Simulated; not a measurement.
CoSi2 (fluorite or antifluorite type, Fm-3m), plane-wave PAW r²SCAN, all energies at zero smearing, with the estimated change up to a 700 eV cutoff added, with one set of potentials and settings (totals compare only within such a set). Cell of 3 atoms (1 Co, 2 Si): -6410.892 eV.

```
element                             reference phase  E (eV/atom)
-------  ------------------------------------------  -----------
Co       Fm-3m, 1 atoms in the cell, spin-polarised   -5131.5584
Si                       Fd-3m, 2 atoms in the cell    -639.0667
```

Formation energy per atom, worked out: (-6410.892 − 1×(-5131.5584) − 2×(-639.0667))/3 = -0.400 eV/atom (-39 kJ per mol of atoms), at 0 K, without zero-point energy or fitted corrections.

Measured, for comparison: ΔH_f (eV/atom) -0.36 [room temperature; 298 K; as given in Amanda Wang, Ryan Kingsbury, Matthew McDermott et al., Scientific Reports (2021), doi:10.1038/s41598-021-94550-5] against -0.40. The calculation is for a static lattice.

Symmetry was held in the r²SCAN relaxation; of distortions, only those at the zone centre were tested. The workflow began spin-polarised and lost its moments. The references are the lowest solids computed at this level, not always the standard phases.

Potentials: the later of the program's two PAW sets.
